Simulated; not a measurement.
In LDA (plane waves, PAW), IrO$_{2}$ in the rutile structure (P4_2/mnm) relaxes to a = 4.433 Å, c = 3.137 Å. Ir has 6 nearest neighbours from 1.94 Å (octahedral); O has 3 nearest neighbours from 1.94 Å (trigonal planar). Against the elements it lies at -94 kJ/mol-atom, with no fitted shifts.

Electronic character: metallic (no gap).

The bulk modulus is 313 GPa. The relaxed-ion elastic constants in GPa are C11 = 354, C12 = 305, C13 = 234, C33 = 715, C44 = 114, C66 = 251. The elastic constants imply a Debye temperature near 458 K. The highest mode at Γ lies at 774 cm^-1.

Measured, for comparison: a (Å) 4.505 [room temperature; as given in Zenji Hiroi, Progress in Solid State Chemistry (2015), arXiv:1503.02262] against 4.433; c (Å) 3.159 [room temperature; as given in Zenji Hiroi, Progress in Solid State Chemistry (2015), arXiv:1503.02262] against 3.137; ΔH_f (eV/atom) -0.84 [room temperature; 298 K; sources disagree; as given in arXiv:1811.08952] against -0.97. The calculation is for a static lattice.

The cell was relaxed with LDA under the symmetry of its start; of distortions, only those at the zone centre were tested. The run is not spin-polarised. The volume moved by -18 % from the start of the relaxation. As this level gives no gap, shear constants depend on the k-mesh and smearing (Fermi–Dirac, 0.1 eV here). As this level gives no gap, phonon frequencies hold no LO–TO term and depend on the k-mesh and smearing (Fermi–Dirac, 0.1 eV here). The references are the lowest solids computed at this level, not always the standard phases (solids in place of the gases). Scalar-relativistic: spin–orbit coupling is off unless named, which matters more the heavier the elements.

Potentials: the later of the program's two PAW sets.
